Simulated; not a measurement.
According to DFT-PBE+D3(BJ) with PAW potentials, Sc in the hcp (Mg type) structure (P6_3/mmc) relaxes to a = 3.268 Å, c = 5.071 Å. Sc has 12 nearest neighbours from 3.16 Å (anticuboctahedral).

Electronic character: metallic (no gap).

Measured, for comparison: V (Å³/atom) 24.77 [static lattice; 0 K; as given in K. Lejaeghere, V. Van Speybroeck, G. Van Oost et al., Critical reviews in solid state and materials sciences (2013), arXiv:1204.2733] against 23.46. The calculation is for a static lattice.

The cell was relaxed with PBE+D3(BJ) under the symmetry of its start. No spin polarisation was allowed. The pairwise dispersion correction was not fitted to metals. Axis ratios of metals converge slowly with the k-mesh, so a and c are less sure than the volume.

Potentials: the earlier of the program's two PAW sets.
